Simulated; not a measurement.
In PBE (plane waves, PAW), ZrS2 in the CdI2 type structure (P-3m1) relaxes to a = 3.686 Å, c = 6.766 Å. Zr has 6 nearest neighbours from 2.57 Å (octahedral); S has 3 nearest neighbours from 2.57 Å (trigonal pyramidal). Its formation energy from the elements is -1.57 eV/atom, with no fitted shifts.

It is gapped at this level: 1.14 eV (indirect). The valence maximum lies at Γ and the conduction minimum at L (3 equivalent valleys).

Measured, for comparison: gap (eV) 1.70 [fundamental, indirect; temperature not stated; as given in Miłosz Rybak, Tomasz Woźniak, Magdalena Birowska et al., Nanomaterials (2022), arXiv:2210.12074] against 1.14 (no spin–orbit coupling); a (Å) 3.662 [temperature not stated; as given in Torbjörn Björkman, The Journal of Chemical Physics (2014), arXiv:1406.2436] against 3.686; c (Å) 5.805 [temperature not stated; as given in Torbjörn Björkman, The Journal of Chemical Physics (2014), arXiv:1406.2436] against 6.766 (so far off that another phase or state, or a fault of the measured value, is possible). The calculation is for a static lattice.

Symmetry was held in the PBE relaxation. No spin polarisation was allowed. The volume lies over 15 % above that of the usual cell of this phase: another minimum, or an error of the functional. A crystal of weakly bound layers computed without a dispersion correction: the cell and the soft elastic constants depend strongly on that. The references are the lowest solids computed at this level, not always the standard phases. Scalar-relativistic: spin–orbit coupling is off unless named, which matters more the heavier the elements.

Potentials: the earlier of the program's two PAW sets.
